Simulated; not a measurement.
# CHP (singlet): one geometry, many settings at distance C1–H3 = 2.313 Å

Aim: run CHP (singlet) at one geometry under a spread of methods and options, and see what each costs and gives.

Computed with an electronic-structure code, Gaussian basis. Level: the settings change from run to run.

17 further runs of the same task are left out: 14 that didn't finish, 3 set aside as unsound or not needed. Runs told in other sessions of the task aren't counted.

## Step 1: The system

The geometry derives from a PBE0/def2-TZVP stationary point (not a proven minimum). One bond is set to the value named and the two fragments are kept rigid.

3 atoms, charge 0, spin multiplicity 1.

Atoms are counted from 1 here; the program's logs count them from 0.

Bond lengths: C1–P2 1.531 Å.

## Step 2: CCSDT(Q) on RHF/6-31G

File in.yaml:

```yaml
crystal:
  periodic: [false, false, false]
  atoms:
    - {symbol: C, position_ang: [0.000000, 0.000000, -0.260800]}
    - {symbol: P, position_ang: [0.000000, 0.000000, -1.791400]}
    - {symbol: H, position_ang: [0.000000, 0.000000, 2.052200]}
basis:
  gaussian: {orbitals: 6-31G}
magnetization: {spin_polarized: false}
correlation: {method: ccsdt_q, electrons: all}
scf: {omitted_lower_state_checks: [cluster_reference]}
```

The run is started by

```sh
dft run in.yaml --threads 1 --pin off --events-out ev --progress --plain --max-ram 2393MiB
```

Log, shortened:

```text
Functional definition: HF
  name "HF"
  cite "Fock, Z. Phys. 61, 126 (1930) doi:10.1007/BF01340294"
  parent pbe
[...]
503 factors; integrals over basis functions are off by at most 3.8e-8 eV
[...]
mean field -10308.14194514 eV, -378.8172293742 hartree, gradient 2.7e-6 eV, S^2 0.000000; 0 other end points of the search recorded, 0 dependent functions left out; unrestricted orbitals would lower it
reference -10308.14194514 eV, -378.8172293742 hartree; 11, 11 occupied and 13, 13 virtual orbitals, 503 factors
second order -6.07903039 eV of doubles, -0.00000000 eV of singles
cycle   1  -5.71378302 eV  change    8.3e-2 eV  update   1.6e-1
[...]
cycle  16  -7.17513643 eV  change   -2.1e-6 eV  update   1.9e-6
perturbative correction -0.05113363 eV, -0.0018791262 hartree
WARN: these amplitudes may be one of several solutions (largest doubles amplitude 0.43, level shift 0.85 eV)
Total energy: -10315.36821520 eV, -379.0827899008 hartree
Checks for a lower state left out: cluster_reference
```

It took 3.7 s on 1 thread of Arm Neoverse V1, shared host.

From the report: correlation -7.2263 eV; T1 0.023; largest double amplitude 0.43. The report flags that the cluster equations may have other roots.

## Step 3: CCSD on UHF/6-31G

in.yaml, as its differences from that of step 2:

```diff
@@ -8,4 +8,4 @@
   gaussian: {orbitals: 6-31G}
-magnetization: {spin_polarized: false}
-correlation: {method: ccsdt_q, electrons: all}
-scf: {omitted_lower_state_checks: [cluster_reference]}
+magnetization: {spin_polarized: true, initial_magnetization: 0}
+correlation: {method: ccsd, electrons: outside_noble_gas}
+output: {forces: true}
```

Launched as before.

Log, shortened:

```text
Functional definition: HF
  name "HF"
  cite "Fock, Z. Phys. 61, 126 (1930) doi:10.1007/BF01340294"
  parent pbe
[...]
299 factors; integrals over basis functions are off by at most 1.3e-4 eV
[...]
mean field -10310.87342357 eV, -378.9176093552 hartree, gradient 2.4e-6 eV, S^2 1.754647; 8 other end points of the search recorded, 0 dependent functions left out
determinant -10310.87342357 eV, -378.9176093552 hartree, with singles and doubles -10314.63558698 eV, -379.0558663105 hartree
determinant -10308.72813893 eV, -378.8387715988 hartree, with singles and doubles -10312.39472833 eV, -378.9735162738 hartree
determinant -10308.14182621 eV, -378.8172250037 hartree, with singles and doubles -10314.79378538 eV, -379.0616799943 hartree
6 core orbitals not correlated: weight in the atoms' cores, before any rotation towards them, 1.000 or more for the frozen orbitals, at most 0.000 for the correlated occupied ones
reference -10310.87342357 eV, -378.9176093552 hartree; 5, 5 occupied and 13, 13 virtual orbitals, 299 factors
second order -2.46696970 eV of doubles, -0.00000000 eV of singles
cycle   1  -3.76848311 eV  change   -6.3e-3 eV  update   9.5e-3
[...]
cycle  16  -3.86027175 eV  change    4.3e-6 eV  update   1.7e-6
WARN: the results are in doubt because among natural orbitals full CI differs from the method by -0.285 eV
[...]
Total energy: -10314.73369532 eV, -379.0594717256 hartree
Atom 0 at     0.000000     0.000000    -0.260800 Å, force    -0.000000    -0.000000     6.235652 eV/Å
Atom 1 at     0.000000     0.000000    -1.791400 Å, force    -0.000000    -0.000000    -4.913974 eV/Å
Atom 2 at     0.000000     0.000000     2.052200 Å, force     0.000000    -0.000000    -1.321678 eV/Å
Dipole moment:     0.000000     0.000000     0.018665 e Å
In doubt: among natural orbitals full CI differs from the method by -0.285 eV
```

Wall time 1.7 s (1 thread of Arm Neoverse V1, shared host).

From the report: ⟨S²⟩ of the determinant 1.755 (pure singlet: 0.00); correlation -3.8603 eV; T1 0.105; largest double amplitude 0.16. The determinant of CCSD (⟨S²⟩ 1.75) is far from a pure spin state, so its energy mixes those of several spin states; that is harmless only where they are near-degenerate. Mind the lines of doubt at the end of the log.

## Step 4: CCSD(T)/6-31G

in.yaml, as its differences from that of step 3:

```diff
@@ -8,4 +8,5 @@
   gaussian: {orbitals: 6-31G}
-magnetization: {spin_polarized: true, initial_magnetization: 0}
-correlation: {method: ccsd, electrons: outside_noble_gas}
+magnetization: {spin_polarized: false}
+hamiltonian: {xc: {name: PBE0}, pseudopotentials: {relativity: scalar}}
+correlation: {method: ccsd_t, electrons: outside_noble_gas, diis_vectors: 1}
 output: {forces: true}
```

Same command.

Log, shortened:

```text
Functional definition: PBE0
  name "PBE0"
  cite "Adamo & Barone, J. Chem. Phys. 110, 6158 (1999) doi:10.1063/1.478522"
  cite "Perdew, Burke & Ernzerhof, Phys. Rev. Lett. 77, 3865 (1996) doi:10.1103/PhysRevLett.77.3865"
  parent pbe
[...]
302 factors; integrals over basis functions are off by at most 1.3e-4 eV
[...]
mean field -10348.52980479 eV, -380.3014558407 hartree, gradient 1.4e-6 eV, S^2 0.000000; 0 other end points of the search recorded, 0 dependent functions left out; unrestricted orbitals would lower it
unrestricted determinant -10331.19337420 eV, -379.6643537673 hartree, S^2 1.7561
6 core orbitals not correlated: weight in the atoms' cores, before any rotation towards them, 1.000 or more for the frozen orbitals, at most 0.000 for the correlated occupied ones
reference -10328.17404559 eV, -379.5533954877 hartree; 5, 5 occupied and 13, 13 virtual orbitals, 302 factors
second order -6.38102639 eV of doubles, -0.21125425 eV of singles
cycle   1  -5.83170936 eV  change    6.4e-2 eV  update   1.4e-1
[...]
cycle  29  -6.88337534 eV  change   -1.7e-6 eV  update   1.3e-6
perturbative correction -0.47696565 eV, -0.0175281642 hartree
WARN: these amplitudes may be one of several solutions (largest doubles amplitude 0.39, level shift 1.98 eV)
[...]
Total energy: -10335.53438658 eV, -379.8238830299 hartree
Relativity: scalar
Atom 0 at     0.000000     0.000000    -0.260800 Å, force     0.000000    -0.000000     6.773718 eV/Å
Atom 1 at     0.000000     0.000000    -1.791400 Å, force    -0.000000    -0.000000    -5.376738 eV/Å
Atom 2 at     0.000000     0.000000     2.052200 Å, force     0.000000    -0.000000    -1.396981 eV/Å
Dipole moment:     0.000000     0.000000     0.029789 e Å
```

It took 1.1 s on 1 thread of Arm Neoverse V1, shared host.

From the report: correlation -7.3603 eV; T1 0.023; largest double amplitude 0.39. The orbitals are Kohn-Sham ones, so correlation energy and T1 don't compare with those on Hartree-Fock orbitals. The report flags that the cluster equations may have other roots.

## Step 5: HF/def2-SVPD

File in.yaml:

```yaml
crystal:
  periodic: [false, false, false]
  atoms:
    - {symbol: C, position_ang: [0.000000, 0.000000, -0.260800]}
    - {symbol: P, position_ang: [0.000000, 0.000000, -1.791400]}
    - {symbol: H, position_ang: [0.000000, 0.000000, 2.052200]}
basis:
  gaussian: {orbitals: def2-SVPD}
magnetization: {spin_polarized: false}
hamiltonian: {xc: hf}
output: {forces: true, orbitals: {seedname: orbitals}}
```

Launched as before.

Log, shortened:

```text
Functional definition: HF
  name "HF"
  cite "Fock, Z. Phys. 61, 126 (1930) doi:10.1007/BF01340294"
  parent pbe
[...]
496 factors; integrals over basis functions are off by at most 7.6e-4 eV
[...]
mean field -10306.48396042 eV, -378.7562995595 hartree, gradient 1.6e-5 eV, S^2 0.000000; 0 other end points of the search recorded, 0 dependent functions left out
[...]
reference -10306.48396042 eV, -378.7562995595 hartree; 11, 11 occupied and 41, 41 virtual orbitals, 496 factors
Total energy: -10306.48396042 eV, -378.7562995595 hartree
Atom 0 at     0.000000     0.000000    -0.260800 Å, force    -0.000000    -0.000000     3.792493 eV/Å
Atom 1 at     0.000000     0.000000    -1.791400 Å, force     0.000000     0.000000     0.239549 eV/Å
Atom 2 at     0.000000     0.000000     2.052200 Å, force     0.000000    -0.000000    -4.032042 eV/Å
Dipole moment:    -0.000000     0.000000     0.173173 e Å
```

Run time: 0.36 s. Hardware: 1 thread of Arm Neoverse V1, shared host.

## Step 6: BCCD(T) on RHF/6-31G

in.yaml, as its differences from that of step 5:

```diff
@@ -7,5 +7,6 @@
 basis:
-  gaussian: {orbitals: def2-SVPD}
+  gaussian: {orbitals: 6-31G}
 magnetization: {spin_polarized: false}
-hamiltonian: {xc: hf}
-output: {forces: true, orbitals: {seedname: orbitals}}
+correlation: {method: bccd_t, electrons: outside_noble_gas}
+accuracy: high
+scf: {lower_state_search: light}
```

Same command.

Log, shortened:

```text
Functional definition: HF
  name "HF"
  cite "Fock, Z. Phys. 61, 126 (1930) doi:10.1007/BF01340294"
  parent pbe
[...]
514 factors; integrals over basis functions are off by at most 3.0e-9 eV
[...]
mean field -10308.14194514 eV, -378.8172293743 hartree, gradient 3.3e-8 eV, S^2 0.000000; 0 other end points of the search recorded, 0 dependent functions left out; unrestricted orbitals would lower it
[...]
unrestricted determinant -10310.87352338 eV, -378.9176130232 hartree, S^2 1.7546
6 core orbitals not correlated: weight in the atoms' cores, before any rotation towards them, 1.000 or more for the frozen orbitals, at most 0.000 for the correlated occupied ones
reference -10308.14194514 eV, -378.8172293743 hartree; 5, 5 occupied and 13, 13 virtual orbitals, 514 factors
second order -5.94736913 eV of doubles, -0.00000000 eV of singles
cycle   1  -5.60971079 eV  change    5.6e-2 eV  update   1.5e-1
[...]
cycle  29  -6.64409786 eV  change  -7.1e-10 eV  update  8.9e-11
perturbative correction -0.45988373 eV, -0.0169004153 hartree
WARN: these amplitudes may be one of several solutions (largest doubles amplitude 0.40, level shift 0.85 eV)
Total energy: -10315.24592673 eV, -379.0782958825 hartree
```

Run time: 0.9 s. Hardware: 1 thread of Arm Neoverse V1, shared host.

From the report: correlation -7.1040 eV; largest double amplitude 0.40. The report flags that the cluster equations may have other roots.

## Step 7: CCSDT(Q)/B/6-31G

File in.yaml:

```yaml
crystal:
  periodic: [false, false, false]
  atoms:
    - {symbol: C, position_ang: [0.000000, 0.000000, -0.260800]}
    - {symbol: P, position_ang: [0.000000, 0.000000, -1.791400]}
    - {symbol: H, position_ang: [0.000000, 0.000000, 2.052200]}
basis:
  gaussian: {orbitals: 6-31G, fitting: {mean_field: def2-universal-jkfit}}
magnetization: {spin_polarized: false}
hamiltonian: {xc: {name: PBE0}}
correlation: {method: ccsdt_q_b, electrons: outside_noble_gas}
```

Launched as before.

Log, shortened:

```text
Functional definition: PBE0
  name "PBE0"
  cite "Adamo & Barone, J. Chem. Phys. 110, 6158 (1999) doi:10.1063/1.478522"
  cite "Perdew, Burke & Ernzerhof, Phys. Rev. Lett. 77, 3865 (1996) doi:10.1103/PhysRevLett.77.3865"
  parent pbe
[...]
221 factors; integrals over basis functions are off by at most 1.5e-1 eV
[...]
mean field -10328.21809334 eV, -379.5550142126 hartree, gradient 4.8e-7 eV, S^2 0.000000; 0 other end points of the search recorded, 0 dependent functions left out; unrestricted orbitals would lower it
[...]
unrestricted determinant -10310.87282839 eV, -378.9175874829 hartree, S^2 1.7550
6 core orbitals not correlated: weight in the atoms' cores, before any rotation towards them, 1.000 or more for the frozen orbitals, at most 0.000 for the correlated occupied ones
reference -10307.85406227 eV, -378.8066498741 hartree; 5, 5 occupied and 13, 13 virtual orbitals, 221 factors
second order -6.37758340 eV of doubles, -0.21088903 eV of singles
cycle   1  -5.83054936 eV  change    7.0e-2 eV  update   1.5e-1
[...]
cycle  19  -7.29414866 eV  change   -9.6e-7 eV  update   2.0e-7
perturbative correction -0.05897482 eV, -0.0021672847 hartree
WARN: these amplitudes may be one of several solutions (largest doubles amplitude 0.43, level shift 1.96 eV)
Total energy: -10315.20718575 eV, -379.0768721779 hartree
```

It took 1.4 s on 1 thread of Arm Neoverse V1, shared host.

From the report: correlation -7.3531 eV; T1 0.022; largest double amplitude 0.43. The orbitals are Kohn-Sham ones, so correlation energy and T1 don't compare with those on Hartree-Fock orbitals. The report flags that the cluster equations may have other roots.

## Step 8: MRCISD+Q(relaxed)(2,3)/6-31G

File in.yaml:

```yaml
crystal:
  periodic: [false, false, false]
  atoms:
    - {symbol: C, position_ang: [0.000000, 0.000000, -0.260800]}
    - {symbol: P, position_ang: [0.000000, 0.000000, -1.791400]}
    - {symbol: H, position_ang: [0.000000, 0.000000, 2.052200]}
basis:
  gaussian: {orbitals: 6-31G, fitting: {mean_field: def2-universal-jkfit}, point_charges: [{charge: 0.50, position_ang: [4.724, -0.810, -0.651]}]}
correlation: {method: fic_mrcisd_q_relaxed, electrons: outside_noble_gas, active_space: {window: {electrons: 2, orbitals: 3}, states: [{multiplicity: 1, weights: [1, 1]}], root: 1}}
```

Same command.

Log, shortened:

```text
Functional definition: HF
  name "HF"
  cite "Fock, Z. Phys. 61, 126 (1930) doi:10.1007/BF01340294"
  parent pbe
[...]
221 factors; integrals over basis functions are off by at most 1.5e-1 eV
[...]
mean field -10308.19068008 eV, -378.8190203504 hartree, gradient 1.4e-6 eV, S^2 0.000000; 2 other end points of the search recorded, 0 dependent functions left out; unrestricted orbitals would lower it
reference -10308.19068008 eV, -378.8190203504 hartree; 11, 11 occupied and 13, 13 virtual orbitals, 221 factors
state -10308.34018939 eV, -378.8245147162 hartree
state -10307.23693828 eV, -378.7839709858 hartree
contracted CI cycle   1: correlation -0.00000000 eV, -0.0000000000 hartree, residual 1.45e1 eV
contracted CI cycle   2: correlation -4.56999283 eV, -0.1679441387 hartree, residual 4.91e0 eV
contracted CI cycle   3: correlation -5.27995509 eV, -0.1940347708 hartree, residual 2.79e0 eV
[...]
contracted CI cycle   6: correlation -4.59467828 eV, -0.1688513125 hartree, residual 1.04e-1 eV
contracted CI cycle   7: correlation -4.59503717 eV, -0.1688645014 hartree, residual 5.18e-2 eV
contracted CI cycle   8: correlation -4.59511990 eV, -0.1688675417 hartree, residual 2.41e-2 eV
contracted CI cycle   9: correlation -4.59513886 eV, -0.1688682385 hartree, residual 1.09e-2 eV
contracted CI cycle  10: correlation -4.59514285 eV, -0.1688683852 hartree, residual 5.21e-3 eV
contracted CI cycle  11: correlation -4.59514375 eV, -0.1688684180 hartree, residual 2.55e-3 eV
contracted CI cycle  12: correlation -4.59514395 eV, -0.1688684254 hartree, residual 1.10e-3 eV
contracted CI cycle  13: correlation -4.59514398 eV, -0.1688684266 hartree, residual 4.32e-4 eV
contracted CI cycle  14: correlation -4.59514399 eV, -0.1688684268 hartree, residual 1.69e-4 eV
state -10307.23693828 eV, -378.7839709858 hartree; corrected -10312.67314544 eV, -378.9837479140 hartree
Total energy: -10312.67314544 eV, -378.9837479140 hartree
```

Wall time 0.57 s (1 thread of Arm Neoverse V1, shared host).

From the report: 9 determinants; active occupations (of the averaged states) 1.44, 0.50, 0.06.

## Step 9: CISD/def2-mTZVP

File in.yaml:

```yaml
crystal:
  periodic: [false, false, false]
  atoms:
    - {symbol: C, position_ang: [0.000000, 0.000000, -0.260800]}
    - {symbol: P, position_ang: [0.000000, 0.000000, -1.791400]}
    - {symbol: H, position_ang: [0.000000, 0.000000, 2.052200]}
basis:
  gaussian: {orbitals: def2-mTZVP}
correlation: {active_space: {ras: {orbitals: [11, 0, 33], electrons: 22, max_holes: 2, max_particles: 2}, fixed_orbitals: true}}
```

The command is unchanged.

Log:

```text
Functional definition: HF
  name "HF"
  cite "Fock, Z. Phys. 61, 126 (1930) doi:10.1007/BF01340294"
  parent pbe
  exchange = exact_x
  correlation = 0
385 factors; integrals over basis functions are off by at most 1.3e-3 eV
mean field evaluation 1: about -10309.1863 eV, gradient 1.8e1 eV
mean field evaluation 2: about -10309.1962 eV, gradient 1.8e1 eV
mean field evaluation 4: about -10310.4399 eV, gradient 3.0e0 eV
mean field evaluation 8: about -10310.4989 eV, gradient 1.5e-3 eV
mean field -10310.49892374 eV, -378.9038467401 hartree, gradient 3.5e-6 eV, S^2 0.000000; 0 other end points of the search recorded, 0 dependent functions left out
reference -10310.49892374 eV, -378.9038467401 hartree; 11, 11 occupied and 33, 33 virtual orbitals, 385 factors
state -10319.05350034 eV, -379.2182216319 hartree
Total energy: -10319.05350034 eV, -379.2182216319 hartree
```

It took 3.9 s on 1 thread of Arm Neoverse V1, shared host.

From the report: 55,152 determinants.

## Step 10: CASCI(4,3)/6-31G

File in.yaml:

```yaml
crystal:
  periodic: [false, false, false]
  atoms:
    - {symbol: C, position_ang: [0.000000, 0.000000, -0.260800]}
    - {symbol: P, position_ang: [0.000000, 0.000000, -1.791400]}
    - {symbol: H, position_ang: [0.000000, 0.000000, 2.052200]}
basis:
  gaussian: {orbitals: 6-31G, fitting: {mean_field: def2-universal-jkfit}}
correlation: {active_space: {window: {electrons: 4, orbitals: 3}, fixed_orbitals: true}}
scf: {lower_state_search: light}
output: {forces: true}
```

The command is unchanged.

Log, shortened:

```text
Functional definition: HF
  name "HF"
  cite "Fock, Z. Phys. 61, 126 (1930) doi:10.1007/BF01340294"
  parent pbe
[...]
221 factors; integrals over basis functions are off by at most 1.5e-1 eV
[...]
mean field -10308.14132819 eV, -378.8172067017 hartree, gradient 1.5e-6 eV, S^2 0.000000; 0 other end points of the search recorded, 0 dependent functions left out
reference -10308.14132819 eV, -378.8172067017 hartree; 11, 11 occupied and 13, 13 virtual orbitals, 221 factors
state -10308.15361054 eV, -378.8176580699 hartree
[...]
Total energy: -10308.15361054 eV, -378.8176580699 hartree
Atom 0 at     0.000000     0.000000    -0.260800 Å, force    -0.000000    -0.000000     6.695534 eV/Å
Atom 1 at     0.000000     0.000000    -1.791400 Å, force     0.000000     0.000000    -2.541169 eV/Å
Atom 2 at     0.000000     0.000000     2.052200 Å, force    -0.000000     0.000000    -4.154365 eV/Å
Dipole moment:    -0.000000    -0.000000     0.319403 e Å
```

Run time: 0.12 s. Hardware: 1 thread of Arm Neoverse V1, shared host.

From the report: 3 determinants; active occupations 2.00, 2.00, 0.00.

## Step 11: The runs in one table

Where basis and cores are those of an earlier FCI/6-31G run (-10315.2297 eV), and the records show the same count of frozen orbitals and kind of state, the miss against it is given; a blank cell means that this couldn't be shown. † marks a result that the program doubts.

```tsv
level	correlated	functions	energy (eV)	from FCI (meV)	time
CCSDT(Q) on RHF/6-31G †	all	24	-10315.3682		3.7 s
CCSD on UHF/6-31G †	outside noble gas	24	-10314.7337	496.0	1.7 s
CCSD(T)/6-31G (on PBE0 orbitals, relativity set) †	outside noble gas	24	-10335.5344		1.1 s
HF/def2-SVPD		52	-10306.4840		0.36 s
BCCD(T) on RHF/6-31G †	outside noble gas	24	-10315.2459	-16.2	0.9 s
CCSDT(Q)/B/6-31G (on PBE0 orbitals) †	outside noble gas	24	-10315.2072	22.5	1.4 s
MRCISD+Q(relaxed)(2,3)/6-31G (excited root 1 of an average, beside a point charge)	outside noble gas	24	-10312.6731		0.57 s
CISD/def2-mTZVP	all	44	-10319.0535		3.9 s
CASCI(4,3)/6-31G		24	-10308.1536	7076.1	0.12 s
```

## Step 12: Results

| quantity | value |
| --- | --- |
| runs | 9 |
| quickest | CASCI(4,3)/6-31G, 0.12 s |
| slowest | CISD/def2-mTZVP, 3.9 s |

**Reading.** Total energies in different bases, with other cores or another treatment of relativity can't be set against each other. CISD/def2-mTZVP took 33 times as long as CASCI(4,3)/6-31G; the jobs differ in more than the method. Among the correlated runs with a miss given, it spans -16 to +496 meV. Hartree-Fock, CASSCF and CASCI lack dynamic correlation by design. Cores frozen from Kohn-Sham orbitals shift the total energy.
